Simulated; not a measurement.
We consider chalcopyrite AgGaSe₂, described by RPBE (PAW).

Numerical settings: plane-wave cutoff 520 eV, 8×8×8 k mesh, Fermi–Dirac smearing 0.01 eV, no spin polarisation, scalar-relativistic PAW data made under PBE.

The cell is scaled about its equilibrium volume:

Shape and atoms are relaxed at each volume.

```json
[
 {"V (Å³/atom)": "25.790", "P (GPa)": "1.94", "direct gap at Γ (eV)": "0.364", "c (Å)": "11.198", "a (Å)": "6.071"},
 {"V (Å³/atom)": "26.328", "P (GPa)": "0.91", "direct gap at Γ (eV)": "0.319", "c (Å)": "11.291", "a (Å)": "6.108"},
 {"V (Å³/atom)": "26.865", "P (GPa)": "0.01", "direct gap at Γ (eV)": "0.280", "c (Å)": "11.380", "a (Å)": "6.146"},
 {"V (Å³/atom)": "27.402", "P (GPa)": "-0.79", "direct gap at Γ (eV)": "0.243", "c (Å)": "11.468", "a (Å)": "6.183"},
 {"V (Å³/atom)": "27.939", "P (GPa)": "-1.51", "direct gap at Γ (eV)": "0.209", "c (Å)": "11.551", "a (Å)": "6.221"}
]
```

A straight line through the gaps at Γ against ln V gives a volume deformation potential dE_g(Γ)/d ln V of -1.9 eV: the gap at Γ widens under compression.

Measured, for comparison: band gap 1.83 eV (temperature not stated, not corrected to a static lattice, direct or pseudo-direct at Γ; as tabulated in Ghosh et al. (2024), arXiv:2401.16805).

Note: the cell is over a tenth larger than the published one (another phase or state, or a fault of the published cell, is possible); the bulk modulus comes from volumes at which shape and atoms were relaxed.

Spin–orbit coupling is not included.

The program is a code for electronic structure.
